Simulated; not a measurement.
InAs:
```
CELL_PARAMETERS angstrom
      0.00000     3.09334     3.09334
      3.09334     0.00000     3.09334
      3.09334     3.09334     0.00000
ATOMIC_POSITIONS crystal
  In 0.25000 0.25000 0.25000
  As 0.00000 0.00000 0.00000
```

Relaxed with PBE.

Question: Which orbitals make up the states near the Fermi level in plane-wave PAW PBE?

Answer: Within 0.5 eV of the Fermi level: As 4p 83 %, In 5p 14 %. Projections are on Löwdin-orthogonalised atomic valence shells; empty p or d shells of many metals are not among them.

Question: Tabulate the density of states.

Answer: States/eV per cell of 2 atoms, in 0.25 eV bins, energy from the Fermi level.

| E (eV) | total | As 4p | In 5p | In 5s |
|---|---|---|---|---|
| -7.85 | 0.00 | 0.00 | 0.00 | 0.00 |
| -7.60 | 0.00 | 0.00 | 0.00 | 0.00 |
| -7.35 | 0.00 | 0.00 | 0.00 | 0.00 |
| -7.10 | 0.00 | 0.00 | 0.00 | 0.00 |
| -6.85 | 0.00 | 0.00 | 0.00 | 0.00 |
| -6.60 | 0.00 | 0.00 | 0.00 | 0.00 |
| -6.35 | 0.00 | 0.00 | 0.00 | 0.00 |
| -6.10 | 0.00 | 0.00 | 0.00 | 0.00 |
| -5.85 | 0.00 | 0.00 | 0.00 | 0.00 |
| -5.60 | 0.28 | 0.12 | 0.00 | 0.15 |
| -5.35 | 3.13 | 1.36 | 0.16 | 1.52 |
| -5.10 | 1.31 | 0.57 | 0.09 | 0.58 |
| -4.85 | 0.79 | 0.34 | 0.05 | 0.32 |
| -4.60 | 0.56 | 0.24 | 0.04 | 0.22 |
| -4.35 | 0.42 | 0.18 | 0.03 | 0.16 |
| -4.10 | 0.33 | 0.14 | 0.02 | 0.12 |
| -3.85 | 0.26 | 0.11 | 0.01 | 0.09 |
| -3.60 | 0.21 | 0.09 | 0.01 | 0.07 |
| -3.35 | 0.17 | 0.07 | 0.01 | 0.06 |
| -3.10 | 0.27 | 0.14 | 0.06 | 0.05 |
| -2.85 | 1.56 | 0.91 | 0.54 | 0.06 |
| -2.60 | 1.41 | 0.84 | 0.46 | 0.07 |
| -2.35 | 1.48 | 0.91 | 0.47 | 0.06 |
| -2.10 | 1.94 | 1.25 | 0.59 | 0.06 |
| -1.85 | 1.95 | 1.30 | 0.56 | 0.05 |
| -1.60 | 1.86 | 1.28 | 0.50 | 0.04 |
| -1.35 | 1.78 | 1.27 | 0.44 | 0.03 |
| -1.10 | 1.73 | 1.29 | 0.39 | 0.02 |
| -0.85 | 1.27 | 0.98 | 0.26 | 0.01 |
| -0.60 | 0.73 | 0.58 | 0.13 | 0.01 |
| -0.35 | 0.44 | 0.36 | 0.06 | 0.00 |
| -0.10 | 0.13 | 0.11 | 0.01 | 0.00 |
| 0.15 | 0.00 | 0.00 | 0.00 | 0.00 |
| 0.40 | 0.01 | 0.01 | 0.00 | 0.00 |
| 0.65 | 0.02 | 0.01 | 0.00 | 0.01 |
| 0.90 | 0.10 | 0.03 | 0.02 | 0.03 |
| 1.15 | 0.34 | 0.09 | 0.08 | 0.11 |
| 1.40 | 0.44 | 0.13 | 0.10 | 0.13 |
| 1.65 | 0.59 | 0.17 | 0.16 | 0.16 |
| 1.90 | 0.98 | 0.24 | 0.34 | 0.22 |
| 2.15 | 1.78 | 0.49 | 0.58 | 0.40 |
| 2.40 | 2.02 | 0.60 | 0.61 | 0.47 |
| 2.65 | 1.33 | 0.42 | 0.38 | 0.30 |
| 2.90 | 0.97 | 0.29 | 0.31 | 0.20 |
| 3.15 | 0.83 | 0.24 | 0.30 | 0.16 |
| 3.40 | 0.82 | 0.23 | 0.34 | 0.13 |
| 3.65 | 0.84 | 0.20 | 0.43 | 0.10 |
| 3.90 | 1.08 | 0.26 | 0.58 | 0.10 |
| 4.15 | 2.06 | 0.47 | 1.14 | 0.11 |
| 4.40 | 1.77 | 0.39 | 1.02 | 0.08 |
| 4.65 | 1.15 | 0.26 | 0.69 | 0.05 |
| 4.90 | 1.66 | 0.34 | 0.95 | 0.05 |

Space group F-43m (zinc blende). The PBE relaxation kept the symmetry of its start. The measured gap is 0.44 eV (E0, Γ; static lattice; as given in arXiv:2302.06325), which this level misses. Spin–orbit coupling is left out wherever it is not named.

Potentials: the earlier of the program's two PAW sets.
